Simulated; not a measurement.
# TiO: vacancies and the chemical potential

These are results of DFT PBE, scalar-relativistic, plane waves, PAW, not measurements.

Cutoff 420 eV; k points 6×6×6 on the computed 17-atom cell (Γ-centred); Gaussian smearing, width 0.10 eV; no spin polarisation.

The ordered crystal (P-62m, 10.44 Å³/atom, no gap on the mesh), relaxed at this level:

```
Ti O
1.0
     5.01764    0.00000    0.00000
    -2.50882    4.34540    0.00000
     0.00000    0.00000    2.87420
Ti O
3 3
Direct
  0.66667 0.33333 0.50000
  0.33333 0.66667 0.50000
  0.00000 0.00000 0.00000
  0.60658 0.60658 0.00000
  0.39342 0.00000 0.00000
  0.00000 0.39342 0.00000
```

The crystal stands on its own mesh of 12×12×12. The changed cells were relaxed on coarser meshes and computed once more on meshes like the one named, which can leave forces up to 0.25 eV/Å.

The crystal forms from the elements' standard states with -2.558 eV/atom, or -5.12 eV per Ti. From a supercell of 18 atoms neutral Ti atoms were removed at random and the cells relaxed:

```csv
Ti removed,"energy a vacancy, Ti-rich (eV)",volume / perfect,gap on mesh (eV)
1,1.78,0.985,0.00
1,2.93,0.985,0.00
2,2.14,0.975,0.00
```

**Question.** Over what range can the formation energy of the neutral Ti vacancy move?

**Answer.** With k vacancies in the cell, E_v = [E(defect cell) − E(perfect cell)]/k + μ(Ti). With μ counted from the standard state, the compound is stable against the two elements for -5.12 eV ≤ Δμ ≤ 0, so for the most dilute cell E_v runs from 1.78 eV (Ti-rich) to 1.78 − 5.12 = -3.34 eV (O-rich). The lower end is negative: before O separates out, the compound would already lose Ti, which points to a wide range of composition or to a phase poorer in Ti that cuts the range short. Other phases of the two elements can narrow the range. Vacancies of O, antisites and interstitials weren't computed and can be far cheaper. Even the most dilute cell lacks 11.1 % of its Ti, far from an isolated defect. Ti has more than one kind of site here, and this is the cost on the site drawn.

With 2 vacancies the cost is 2.14 eV each against 1.78 eV: in these draws vacancies can sit on unlike kinds of Ti site, so the change doesn't measure how they interact.

Spin polarisation was left out, and a magnetic state may lie lower.

Cost: 6 runs of about 42 core-minutes in all (earlier runs that led there not counted), on AMD EPYC (Zen 3) (shared hosts).